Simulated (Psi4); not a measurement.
# OF2 (oxygen difluoride) at CAM-B3LYP/cc-pVTZ

Aim: the vertical ionisation energy of OF2 (oxygen difluoride) at CAM-B3LYP/cc-pVTZ, from 2 runs. 

The results are computed with Psi4 1.11.

2 further runs of the same task are left out: 2 set aside as unsound or not needed.

**What was measured.**

From NIST CCCBDB, for the gas: dipole moment 0.3 D.

The results are compared with them further down.

## (1) Starting point

OF2: 3 atoms, total charge 0, spin state singlet. SMILES: `FOF`. The shape is that of a PBE0-D4/def2-TZVP optimisation.

Bond lengths: F1–O2 1.381 Å, O2–F3 1.381 Å. Angles: F1–O2–F3 103.9°.

## (2) A single-point energy at CAM-B3LYP/cc-pVTZ

Input file job.json:

```json
{
  "schema_name": "qcschema_input",
  "schema_version": 1,
  "molecule": {
    "schema_name": "qcschema_molecule",
    "schema_version": 2,
    "symbols": ["F", "O", "F"],
    "geometry": [1.80145702, -0.64243129, 0.92269657, 0.00098266, 1.06563546, 0.11723861, -1.80243967, -0.42322306, -1.03993518],
    "molecular_charge": 0,
    "molecular_multiplicity": 1,
    "fix_symmetry": "c1"
  },
  "driver": "energy",
  "model": {
    "method": "cam-b3lyp",
    "basis": "cc-pVTZ"
  },
  "keywords": {
    "puream": true,
    "e_convergence": 1e-09,
    "d_convergence": 1e-08,
    "scf_type": "pk",
    "dft_radial_points": 99,
    "dft_spherical_points": 590,
    "scf_properties": ["MAYER_INDICES", "LOWDIN_CHARGES", "MULLIKEN_CHARGES"]
  }
}
```

Run with:

```
$ psi4 --qcschema job.json -n 1 --memory 2200MB
```

stdout:

```text
[...]
  Running in c1 symmetry.
[...]
  Nuclear repulsion =   74.899326465637344
[...]
  Multiplicity = 1
[...]
  Nalpha       = 13
  Nbeta        = 13
[...]
    Number of basis functions: 90
[...]
   @RKS iter   1:  -274.65656847483183   -4.28442e-01   4.29175e-03 ADIIS/DIIS
[...]
   @RKS iter  12:  -274.69969207503584   -1.70530e-13   9.88790e-10 DIIS
[...]
    Orbital Energies [Eh]
    ---------------------
    Doubly Occupied:
       1A    -24.842177     2A    -24.842170     3A    -19.429138
       4A     -1.444225     5A     -1.322976     6A     -1.024268
       7A     -0.700238     8A     -0.657677     9A     -0.638565
      10A     -0.542558    11A     -0.522666    12A     -0.520739
      13A     -0.411359
[...]
  @RKS Final Energy:  -274.69969207503584
   => Energetics <=
    Nuclear Repulsion Energy =             74.8993264656373441
    One-Electron Energy =                -530.3899420326638392
    Two-Electron Energy =                 202.5922328987869605
    DFT Exchange-Correlation Energy =     -21.8013094067962925
    Empirical Dispersion Energy =           0.0000000000000000
    VV10 Nonlocal Energy =                  0.0000000000000000
    Total Energy =                       -274.6996920750358413
[...]
 Multipole Moments:
 ------------------------------------------------------------------------------------
     Multipole            Electronic (a.u.)      Nuclear  (a.u.)        Total (a.u.)
 ------------------------------------------------------------------------------------
 L = 1.  Multiply by 2.5417464519 to convert [e a0] to [Debye]
 Dipole X            :         -0.0199733            0.0256463            0.0056729
 Dipole Y            :         -0.3723850            0.4778271            0.1054421
 Dipole Z            :          0.0000000            0.0000000            0.0000000
 Magnitude           :                                                    0.1055946
[...]
  Mulliken Charges: (a.u.)
   Center  Symbol    Alpha    Beta     Spin     Total
       1     F     4.53422  4.53422  0.00000 -0.06843
       2     O     3.93156  3.93156  0.00000  0.13688
       3     F     4.53422  4.53422  0.00000 -0.06844
   Total alpha = 13.00000, Total beta = 13.00000, Total charge =  0.00000
  Lowdin Charges: (a.u.)
   Center  Symbol    Alpha    Beta     Spin     Total
       1     F     4.50256  4.50256  0.00000 -0.00513
       2     O     3.99487  3.99487  0.00000  0.01026
       3     F     4.50257  4.50257  0.00000 -0.00513
[...]
```

The result, in JSON:

```text
{
 "driver": "energy",
 "model": {
  "method": "cam-b3lyp",
  "basis": "cc-pVTZ"
 },
 "success": true,
 "return_result": -274.69969207503584,
 "properties": {
  "calcinfo_nbasis": 90,
  "calcinfo_nmo": 90,
  "calcinfo_nalpha": 13,
  "calcinfo_nbeta": 13,
  "calcinfo_natom": 3,
  "nuclear_repulsion_energy": 74.89932646563734,
  "return_energy": -274.69969207503584,
  "scf_one_electron_energy": -530.3899420326638,
  "scf_two_electron_energy": 202.59223289878696,
  "scf_xc_energy": -21.801309406796292,
  "scf_dipole_moment": [0.005672933444094752, 0.10544213937794439, 1.6371789400013991e-16],
  "scf_total_energy": -274.69969207503584,
  "scf_iterations": 12
 }
}
```

Run time: 20 s. Hardware: 1 thread of Intel Xeon at 2.50GHz (Skylake/Cascade Lake), shared host; peak memory 0.79 GiB.

## (3) The doublet cation: energy and forces at UCAM-B3LYP/cc-pVTZ

Input file f2o.py:

```python
import psi4

psi4.set_memory(2200000000)
psi4.set_num_threads(1)
psi4.core.set_output_file('output.dat', False)

mol = psi4.geometry("""
1 2
F
O 1 1.380733
F 2 1.380745 1 103.90453
symmetry c1
""")

options = {'reference': 'uks', 'puream': True, 'e_convergence': 1e-09, 'd_convergence': 1e-08, 'scf_type': 'pk', 'dft_radial_points': 99, 'dft_spherical_points': 590, 'maxiter': 100}
psi4.set_options(options)

e, wfn = psi4.gradient("cam-b3lyp/cc-pVTZ", return_wfn=True)
print('gradient / Eh bohr^-1')
print(e.np.round(6))
print(f'energy = {wfn.energy():.10f} Eh')
```

Run with:

```
$ python f2o.py
```

output.dat:

```text
[...]
  Running in c1 symmetry.
[...]
  Nuclear repulsion =   74.899333547315663
[...]
  Multiplicity = 2
[...]
  Nalpha       = 13
  Nbeta        = 12
[...]
    Number of basis functions: 90
[...]
   @UKS iter   1:  -274.05882453551715    1.69302e-01   7.18370e-03 ADIIS/DIIS
[...]
   @UKS iter  15:  -274.21196531728748   -5.57066e-12   6.08618e-09 DIIS
[...]
   @S^2 Observed:                7.545175766E-01
[...]
    Orbital Energies [Eh]
    ---------------------
    Alpha Occupied:
       1A    -25.267631     2A    -25.267623     3A    -19.937508
       4A     -1.863671     5A     -1.720419     6A     -1.452770
       7A     -1.102769     8A     -1.080516     9A     -1.062504
      10A     -0.942320    11A     -0.912588    12A     -0.901159
      13A     -0.865167
    Alpha Virtual:
      14A     -0.438212    15A     -0.405945    16A      0.238297
      17A      0.240625    18A      0.242678    19A      0.387154
      20A      0.432687    21A      0.458935    22A      0.484060
      23A      0.492906    24A      0.526756    25A      0.618720
[...]
  @UKS Final Energy:  -274.21196531728748
   => Energetics <=
    Nuclear Repulsion Energy =             74.8993335473156634
    One-Electron Energy =                -519.8616191183156161
    Two-Electron Energy =                 192.2027417034121868
    DFT Exchange-Correlation Energy =     -21.4524214496997416
    Empirical Dispersion Energy =           0.0000000000000000
    VV10 Nonlocal Energy =                  0.0000000000000000
    Total Energy =                       -274.2119653172874791
[...]
 Multipole Moments:
 ------------------------------------------------------------------------------------
     Multipole            Electronic (a.u.)      Nuclear  (a.u.)        Total (a.u.)
 ------------------------------------------------------------------------------------
 L = 1.  Multiply by 2.5417464519 to convert [e a0] to [Debye]
 Dipole X            :          0.1378228           -0.3768309           -0.2390081
 Dipole Y            :          0.1078795           -0.2949151           -0.1870356
 Dipole Z            :         -0.0000000            0.0000000           -0.0000000
 Magnitude           :                                                    0.3034917
[...]
  -Total Gradient:
     Atom            X                  Y                   Z
    ------   -----------------  -----------------  -----------------
       1        0.005487095720     0.057991810523     0.000000000000
       2       -0.063083514272    -0.049367317413    -0.000000000000
       3        0.057614544649    -0.008610311548     0.000000000000
[...]
```

On the terminal:

```text
gradient / Eh bohr^-1
[[ 0.005487  0.057992  0.      ]
 [-0.063084 -0.049367 -0.      ]
 [ 0.057615 -0.00861   0.      ]]
energy = -274.2119653173 Eh
```

Run time: 58 s. Hardware: 1 thread of Intel Xeon at 2.50GHz (Skylake/Cascade Lake), shared host; peak memory 0.79 GiB.

## (4) Outcome

Level: CAM-B3LYP/cc-pVTZ.

| quantity | value |
| --- | --- |
| singlet OF2: total energy | -274.69969 Eh |
| singlet OF2: dipole moment | 0.27 D |
| singlet OF2: HOMO energy | -11.19 eV |
| singlet OF2: LUMO energy | -0.57 eV |
| singlet OF2: HOMO–LUMO gap | 10.63 eV |
| doublet cation: total energy | -274.21197 Eh |
| doublet cation: HOMO energy (highest over α and β) | -23.54 eV |
| doublet cation: LUMO energy (lowest over α and β) | -15.33 eV |
| doublet cation: ⟨S²⟩ | 0.755 |
| doublet cation: largest force on an atom | 4.119 eV/Å |
| vertical ionisation energy (to the doublet cation) | 13.272 eV |

In words: The vertical ionisation energy comes to 13.27 eV (306 kcal/mol). −ε(HOMO) before ionisation, 11.19 eV, is 2.08 eV below this ionisation energy. Mulliken charges (singlet OF2) run from -0.07 on F3 to +0.14 on O2; they depend strongly on the basis. At CAM-B3LYP/cc-pVTZ: Experiment gives 0.30 D for the dipole moment (NIST CCCBDB), so the computed value is 0.03 D (11 %) too low.
